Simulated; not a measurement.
# BNH3 (quartet): PBE, r2SCAN, B97M-V, PBE0, B3LYP over a scan of the distance B1–H4 along a hydrogen transfer, cc-pVTZ, part 2 of 3

Gaussian basis; cc-pVTZ, all electrons in the functionals. Earlier steps stand in the parts before.

**11. r2SCAN, 1.513 Å**

File in.yaml:

```yaml
crystal:
  periodic: [false, false, false]
  atoms:
    - {symbol: B, position_ang: [-1.295948, 0.000000, 0.000000]}
    - {symbol: H, position_ang: [-1.892682, 1.033571, 0.000000]}
    - {symbol: H, position_ang: [-1.892682, -1.033571, 0.000000]}
    - {symbol: H, position_ang: [0.217052, 0.000000, 0.000000]}
    - {symbol: N, position_ang: [1.257052, 0.000000, 0.000000]}
basis:
  gaussian: {orbitals: cc-pVTZ}
magnetization: {spin_polarized: true, initial_magnetization: 3}
hamiltonian: {xc: {name: r2SCAN}}
output: {forces: true}
```

On the command line:

```sh
dft run in.yaml --threads 2 --pin off --events-out ev --progress --plain --max-ram 16896MiB --backend cuda --devices 0, --max-vram 18GiB
```

Log:

```text
Functional definition: r2SCAN
  name "r2SCAN"
  cite "Furness, Kaplan, Ning, Perdew & Sun, J. Phys. Chem. Lett. 11, 8208 (2020) doi:10.1021/acs.jpclett.0c02405"
  cite "Furness, Kaplan, Ning, Perdew & Sun, J. Phys. Chem. Lett. 11, 9248 (2020) doi:10.1021/acs.jpclett.0c03077"
  parent r2scan
  parameter k0 = 0.174
  parameter k1 = 0.065
  parameter a1 = 4.9479
  exchange = r2scan_x(k0 = k0, k1 = k1, a1 = a1)
  correlation = r2scan_c
567 factors; their error is unknown
mean field evaluation 1: about -2206.2377 eV, gradient 1.5e1 eV
mean field evaluation 2: about -2206.8883 eV, gradient 1.1e1 eV
mean field evaluation 4: about -2207.3806 eV, gradient 1.1e0 eV
mean field evaluation 8: about -2207.3705 eV, gradient 2.4e-1 eV
mean field evaluation 16: about -2207.3707 eV, gradient 7.4e-5 eV
mean field evaluation 32: about -2205.6800 eV, gradient 9.2e0 eV
mean field -2207.37068907 eV, -81.1193766137 hartree, gradient 3.5e-5 eV, S^2 3.761284; 4 other end points of the search recorded, 0 dependent functions left out
the calculation of the forces begins
reference -2207.37070032 eV, -81.1193770272 hartree; 9, 6 occupied and 93, 96 virtual orbitals, 567 factors
Total energy: -2207.37070032 eV, -81.1193770272 hartree
Atom 0 at    -1.295948     0.000000     0.000000 Å, force    -1.822605     0.000000    -0.000000 eV/Å
Atom 1 at    -1.892682     1.033571     0.000000 Å, force     0.187382     0.105064     0.000000 eV/Å
Atom 2 at    -1.892682    -1.033571     0.000000 Å, force     0.187382    -0.105064     0.000000 eV/Å
Atom 3 at     0.217052     0.000000     0.000000 Å, force    -2.491664     0.000000    -0.000000 eV/Å
Atom 4 at     1.257052     0.000000     0.000000 Å, force     3.939505    -0.000000     0.000000 eV/Å
Dipole moment:    -0.285246     0.000000     0.000000 e Å
```

Wall time 3.2 s (1 × H100 (card shared with other runs) with 2 threads of AMD EPYC 7R13, shared host); peak host memory 0.8 GiB.

From the report: ⟨S²⟩ of the determinant 3.761 (pure quartet: 3.75).

From 1.194 Å: +9.8 kcal/mol.

**12. B97M-V, 1.194 Å**

File in.yaml:

```yaml
crystal:
  periodic: [false, false, false]
  atoms:
    - {symbol: B, position_ang: [-1.284380, 0.000000, 0.000000]}
    - {symbol: H, position_ang: [-1.881114, 1.033571, 0.000000]}
    - {symbol: H, position_ang: [-1.881114, -1.033571, 0.000000]}
    - {symbol: H, position_ang: [-0.090915, 0.000000, 0.000000]}
    - {symbol: N, position_ang: [1.268620, 0.000000, 0.000000]}
basis:
  gaussian: {orbitals: cc-pVTZ}
magnetization: {spin_polarized: true, initial_magnetization: 3}
hamiltonian: {xc: {name: B97M-V}}
```

The command is unchanged.

Log, cut to the lines that bear on the results:

```text
Functional definition: B97M-V
  name "B97M-V"
  cite "Mardirossian & Head-Gordon, J. Chem. Phys. 142, 074111 (2015) doi:10.1063/1.4907719"
  cite "Becke, J. Chem. Phys. 107, 8554 (1997) doi:10.1063/1.475007"
  cite "Vydrov & Van Voorhis, J. Chem. Phys. 133, 244103 (2010) doi:10.1063/1.3521275"
  # Of w^i u^j: cxij and so on, Table III.
[...]
  gx(w, u) = cx00 + cx01*u + cx02*u^2 + (cx10 + cx11*u)*w
[...]
  gos(w, u) = cos00 + cos01*u + cos03*u^3 + cos10*w + cos32*w^3*u^2
[...]
      + integral(e_c_pw_mod_opposite_spin*gos(b97_w_opposite, b97_u_opposite)) + vv10(b, c)
567 factors; their error is unknown
[...]
mean field -2209.06741157 eV, -81.1817300155 hartree, gradient 2.3e-5 eV, S^2 3.758841; 0 other end points of the search recorded, 0 dependent functions left out
reference -2209.06745915 eV, -81.1817317640 hartree; 9, 6 occupied and 93, 96 virtual orbitals, 567 factors
Total energy: -2209.06745915 eV, -81.1817317640 hartree
```

It took 3.3 s on 1 × H100 (card shared with other runs) with 2 threads of AMD EPYC 7R13, shared host; peak host memory 0.83 GiB.

From the report: ⟨S²⟩ of the determinant 3.759 (pure quartet: 3.75).

**13. B97M-V, 1.239 Å**

File in.yaml:

```yaml
crystal:
  periodic: [false, false, false]
  atoms:
    - {symbol: B, position_ang: [-1.286029, 0.000000, 0.000000]}
    - {symbol: H, position_ang: [-1.882762, 1.033571, 0.000000]}
    - {symbol: H, position_ang: [-1.882762, -1.033571, 0.000000]}
    - {symbol: H, position_ang: [-0.047029, 0.000000, 0.000000]}
    - {symbol: N, position_ang: [1.266971, 0.000000, 0.000000]}
basis:
  gaussian: {orbitals: cc-pVTZ}
magnetization: {spin_polarized: true, initial_magnetization: 3}
hamiltonian: {xc: {name: B97M-V}}
```

The command is unchanged.

Log, cut to the lines that bear on the results:

```text
Functional definition: B97M-V
  name "B97M-V"
  cite "Mardirossian & Head-Gordon, J. Chem. Phys. 142, 074111 (2015) doi:10.1063/1.4907719"
  cite "Becke, J. Chem. Phys. 107, 8554 (1997) doi:10.1063/1.475007"
  cite "Vydrov & Van Voorhis, J. Chem. Phys. 133, 244103 (2010) doi:10.1063/1.3521275"
  # Of w^i u^j: cxij and so on, Table III.
[...]
  gx(w, u) = cx00 + cx01*u + cx02*u^2 + (cx10 + cx11*u)*w
[...]
  gos(w, u) = cos00 + cos01*u + cos03*u^3 + cos10*w + cos32*w^3*u^2
[...]
      + integral(e_c_pw_mod_opposite_spin*gos(b97_w_opposite, b97_u_opposite)) + vv10(b, c)
567 factors; their error is unknown
[...]
mean field -2209.03691899 eV, -81.1806094340 hartree, gradient 2.3e-5 eV, S^2 3.759338; 0 other end points of the search recorded, 0 dependent functions left out
reference -2209.03696682 eV, -81.1806111914 hartree; 9, 6 occupied and 93, 96 virtual orbitals, 567 factors
Total energy: -2209.03696682 eV, -81.1806111914 hartree
```

Run time: 2.7 s. Hardware: 1 × H100 (card shared with other runs) with 2 threads of AMD EPYC 7R13, shared host; peak host memory 0.84 GiB.

From the report: ⟨S²⟩ of the determinant 3.759 (pure quartet: 3.75).

From 1.194 Å: +0.7 kcal/mol.

**14. B97M-V, 1.330 Å**

File in.yaml:

```yaml
crystal:
  periodic: [false, false, false]
  atoms:
    - {symbol: B, position_ang: [-1.289323, 0.000000, 0.000000]}
    - {symbol: H, position_ang: [-1.886057, 1.033571, 0.000000]}
    - {symbol: H, position_ang: [-1.886057, -1.033571, 0.000000]}
    - {symbol: H, position_ang: [0.040677, 0.000000, 0.000000]}
    - {symbol: N, position_ang: [1.263677, 0.000000, 0.000000]}
basis:
  gaussian: {orbitals: cc-pVTZ}
magnetization: {spin_polarized: true, initial_magnetization: 3}
hamiltonian: {xc: {name: B97M-V}}
```

Launched as before.

Log, cut to the lines that bear on the results:

```text
Functional definition: B97M-V
  name "B97M-V"
  cite "Mardirossian & Head-Gordon, J. Chem. Phys. 142, 074111 (2015) doi:10.1063/1.4907719"
  cite "Becke, J. Chem. Phys. 107, 8554 (1997) doi:10.1063/1.475007"
  cite "Vydrov & Van Voorhis, J. Chem. Phys. 133, 244103 (2010) doi:10.1063/1.3521275"
  # Of w^i u^j: cxij and so on, Table III.
[...]
  gx(w, u) = cx00 + cx01*u + cx02*u^2 + (cx10 + cx11*u)*w
[...]
  gos(w, u) = cos00 + cos01*u + cos03*u^3 + cos10*w + cos32*w^3*u^2
[...]
      + integral(e_c_pw_mod_opposite_spin*gos(b97_w_opposite, b97_u_opposite)) + vv10(b, c)
567 factors; their error is unknown
[...]
mean field -2208.92356811 eV, -81.1764438660 hartree, gradient 3.5e-5 eV, S^2 3.760186; 0 other end points of the search recorded, 0 dependent functions left out
reference -2208.92361635 eV, -81.1764456386 hartree; 9, 6 occupied and 93, 96 virtual orbitals, 567 factors
Total energy: -2208.92361635 eV, -81.1764456386 hartree
```

It took 4.1 s on 1 × H100 (card shared with other runs) with 2 threads of AMD EPYC 7R13, shared host; peak host memory 0.84 GiB.

From the report: ⟨S²⟩ of the determinant 3.760 (pure quartet: 3.75).

From 1.194 Å: +3.3 kcal/mol.

**15. B97M-V, 1.422 Å**

File in.yaml:

```yaml
crystal:
  periodic: [false, false, false]
  atoms:
    - {symbol: B, position_ang: [-1.292654, 0.000000, 0.000000]}
    - {symbol: H, position_ang: [-1.889387, 1.033571, 0.000000]}
    - {symbol: H, position_ang: [-1.889387, -1.033571, 0.000000]}
    - {symbol: H, position_ang: [0.129346, 0.000000, 0.000000]}
    - {symbol: N, position_ang: [1.260346, 0.000000, 0.000000]}
basis:
  gaussian: {orbitals: cc-pVTZ}
magnetization: {spin_polarized: true, initial_magnetization: 3}
hamiltonian: {xc: {name: B97M-V}}
```

Launched as before.

Log, cut to the lines that bear on the results:

```text
Functional definition: B97M-V
  name "B97M-V"
  cite "Mardirossian & Head-Gordon, J. Chem. Phys. 142, 074111 (2015) doi:10.1063/1.4907719"
  cite "Becke, J. Chem. Phys. 107, 8554 (1997) doi:10.1063/1.475007"
  cite "Vydrov & Van Voorhis, J. Chem. Phys. 133, 244103 (2010) doi:10.1063/1.3521275"
  # Of w^i u^j: cxij and so on, Table III.
[...]
  gx(w, u) = cx00 + cx01*u + cx02*u^2 + (cx10 + cx11*u)*w
[...]
  gos(w, u) = cos00 + cos01*u + cos03*u^3 + cos10*w + cos32*w^3*u^2
[...]
      + integral(e_c_pw_mod_opposite_spin*gos(b97_w_opposite, b97_u_opposite)) + vv10(b, c)
567 factors; their error is unknown
[...]
mean field -2208.77781447 eV, -81.1710875184 hartree, gradient 3.0e-5 eV, S^2 3.760547; 4 other end points of the search recorded, 0 dependent functions left out
reference -2208.77786298 eV, -81.1710893011 hartree; 9, 6 occupied and 93, 96 virtual orbitals, 567 factors
Total energy: -2208.77786298 eV, -81.1710893011 hartree
```

Wall time 3.8 s (1 × H100 (card shared with other runs) with 2 threads of AMD EPYC 7R13, shared host); peak host memory 0.84 GiB.

From the report: ⟨S²⟩ of the determinant 3.761 (pure quartet: 3.75).

From 1.194 Å: +6.7 kcal/mol.

**16. B97M-V, 1.513 Å**

File in.yaml:

```yaml
crystal:
  periodic: [false, false, false]
  atoms:
    - {symbol: B, position_ang: [-1.295948, 0.000000, 0.000000]}
    - {symbol: H, position_ang: [-1.892682, 1.033571, 0.000000]}
    - {symbol: H, position_ang: [-1.892682, -1.033571, 0.000000]}
    - {symbol: H, position_ang: [0.217052, 0.000000, 0.000000]}
    - {symbol: N, position_ang: [1.257052, 0.000000, 0.000000]}
basis:
  gaussian: {orbitals: cc-pVTZ}
magnetization: {spin_polarized: true, initial_magnetization: 3}
hamiltonian: {xc: {name: B97M-V}}
```

Same command.

Log, cut to the lines that bear on the results:

```text
Functional definition: B97M-V
  name "B97M-V"
  cite "Mardirossian & Head-Gordon, J. Chem. Phys. 142, 074111 (2015) doi:10.1063/1.4907719"
  cite "Becke, J. Chem. Phys. 107, 8554 (1997) doi:10.1063/1.475007"
  cite "Vydrov & Van Voorhis, J. Chem. Phys. 133, 244103 (2010) doi:10.1063/1.3521275"
  # Of w^i u^j: cxij and so on, Table III.
[...]
  gx(w, u) = cx00 + cx01*u + cx02*u^2 + (cx10 + cx11*u)*w
[...]
  gos(w, u) = cos00 + cos01*u + cos03*u^3 + cos10*w + cos32*w^3*u^2
[...]
      + integral(e_c_pw_mod_opposite_spin*gos(b97_w_opposite, b97_u_opposite)) + vv10(b, c)
567 factors; their error is unknown
[...]
mean field -2208.58658394 eV, -81.1640599259 hartree, gradient 4.6e-5 eV, S^2 3.760386; 4 other end points of the search recorded, 0 dependent functions left out
reference -2208.58663256 eV, -81.1640617127 hartree; 9, 6 occupied and 93, 96 virtual orbitals, 567 factors
Total energy: -2208.58663256 eV, -81.1640617127 hartree
```

It took 9 s on 1 × H100 (card shared with other runs) with 2 threads of AMD EPYC 7R13, shared host; peak host memory 0.84 GiB.

From the report: ⟨S²⟩ of the determinant 3.760 (pure quartet: 3.75).

From 1.194 Å: +11.1 kcal/mol.

**17. PBE0, 1.194 Å**

File in.yaml:

```yaml
crystal:
  periodic: [false, false, false]
  atoms:
    - {symbol: B, position_ang: [-1.284380, 0.000000, 0.000000]}
    - {symbol: H, position_ang: [-1.881114, 1.033571, 0.000000]}
    - {symbol: H, position_ang: [-1.881114, -1.033571, 0.000000]}
    - {symbol: H, position_ang: [-0.090915, 0.000000, 0.000000]}
    - {symbol: N, position_ang: [1.268620, 0.000000, 0.000000]}
basis:
  gaussian: {orbitals: cc-pVTZ}
magnetization: {spin_polarized: true, initial_magnetization: 3}
hamiltonian: {xc: {name: PBE0}}
output: {orbitals: {seedname: orbitals}}
```

The command is unchanged.

Log, cut to the lines that bear on the results:

```text
Functional definition: PBE0
  name "PBE0"
  cite "Adamo & Barone, J. Chem. Phys. 110, 6158 (1999) doi:10.1063/1.478522"
  cite "Perdew, Burke & Ernzerhof, Phys. Rev. Lett. 77, 3865 (1996) doi:10.1103/PhysRevLett.77.3865"
  parent pbe
[...]
570 factors; their error is unknown
[...]
mean field -2206.18620061 eV, -81.0758474657 hartree, gradient 3.0e-5 eV, S^2 3.756277; 0 other end points of the search recorded, 0 dependent functions left out
reference -2206.18622329 eV, -81.0758482992 hartree; 9, 6 occupied and 93, 96 virtual orbitals, 570 factors
Total energy: -2206.18622329 eV, -81.0758482992 hartree
```

Wall time 2.8 s (1 × H100 (card shared with other runs) with 2 threads of AMD EPYC 7R13, shared host); peak host memory 0.8 GiB.

From the report: ⟨S²⟩ of the determinant 3.756 (pure quartet: 3.75).

**18. PBE0, 1.239 Å**

File in.yaml:

```yaml
crystal:
  periodic: [false, false, false]
  atoms:
    - {symbol: B, position_ang: [-1.286029, 0.000000, 0.000000]}
    - {symbol: H, position_ang: [-1.882762, 1.033571, 0.000000]}
    - {symbol: H, position_ang: [-1.882762, -1.033571, 0.000000]}
    - {symbol: H, position_ang: [-0.047029, 0.000000, 0.000000]}
    - {symbol: N, position_ang: [1.266971, 0.000000, 0.000000]}
basis:
  gaussian: {orbitals: cc-pVTZ}
magnetization: {spin_polarized: true, initial_magnetization: 3}
hamiltonian: {xc: {name: PBE0}}
output: {forces: true, orbitals: {seedname: orbitals}}
```

The command is unchanged.

Log, cut to the lines that bear on the results:

```text
Functional definition: PBE0
  name "PBE0"
  cite "Adamo & Barone, J. Chem. Phys. 110, 6158 (1999) doi:10.1063/1.478522"
  cite "Perdew, Burke & Ernzerhof, Phys. Rev. Lett. 77, 3865 (1996) doi:10.1103/PhysRevLett.77.3865"
  parent pbe
[...]
570 factors; their error is unknown
[...]
mean field -2206.15984418 eV, -81.0748788848 hartree, gradient 5.5e-6 eV, S^2 3.757156; 0 other end points of the search recorded, 0 dependent functions left out
[...]
Atom 1 at    -1.882762     1.033571     0.000000 Å, force     0.061937     0.051489     0.000000 eV/Å
Atom 2 at    -1.882762    -1.033571     0.000000 Å, force     0.061937    -0.051489     0.000000 eV/Å
Atom 3 at    -0.047029     0.000000     0.000000 Å, force    -0.822317     0.000000    -0.000000 eV/Å
Atom 4 at     1.266971     0.000000     0.000000 Å, force     2.416497    -0.000000     0.000000 eV/Å
Dipole moment:    -0.179295    -0.000000    -0.000000 e Å
```

It took 2.1 s on 1 × H100 (card shared with other runs) with 2 threads of AMD EPYC 7R13, shared host; peak host memory 0.81 GiB.

From the report: ⟨S²⟩ of the determinant 3.757 (pure quartet: 3.75).

From 1.194 Å: +0.6 kcal/mol.

Orbitals, density, ELF and potential are computed afterwards from the orbital file.

Frontier orbitals at PBE0/cc-pVTZ (alpha spin), with the share of their density that lies nearest to each atom:

```tsv
orbital	energy (eV)	lies on
HOMO-1	-9.61	N5 82 %
HOMO	-6.72	N5 44 %; B1 24 %; H4 19 %
LUMO	-2.31	B1 56 %; H2, H3 about 15 % each; H4 12 %
```

ELF in a plane through or near 5 of the atoms.

Ten even steps from ' ' (0.00) to '@' (1.00):
```
                                                        
                                                        
                                                        
                ==**##**==..                            
              --%%@@@@@@%%++                            
            --%%@@@@@@@@@@##..          ....            
          ..++@@@@@@@@@@@@##::      ..::----::          
          ..++%%@@@@@@@@@@##++==....==**##****--..      
            ::==%%@@@@##++==%%%%**++####%%%%%%++--..    
              ::++####==++..@@@@@@**%%====%%%%**==..    
              ::++####==++..@@@@@@**%%--==%%%%**==..    
            ::==%%@@@@##++==%%%%**++####%%%%%%++--..    
          ..++%%@@@@@@@@@@##++==....==**##****--..      
          ..++@@@@@@@@@@@@##::      ..::----::          
            --%%@@@@@@@@@@##..          ....            
              --%%@@@@@@%%++                            
                ==**##**==..                            
                                                        
                                                        
                                                        
```
The map spans 9.3 Å across and 7.3 Å up, centred on the molecule. Atoms in the plane (x, y in Å): B1 (-0.5, 0.0), H2 (-1.1, 1.0), H3 (-1.1, -1.0), H4 (0.7, 0.0), N5 (2.0, 0.0).

On the surface of density 0.002 e/bohr³ the electrostatic potential runs from -0.59 V near N5 to 2.07 V near B1.

The spin density lies nearest to N5 82 %; H4 8 %; B1 7 %.

[end of part 2 of 3]
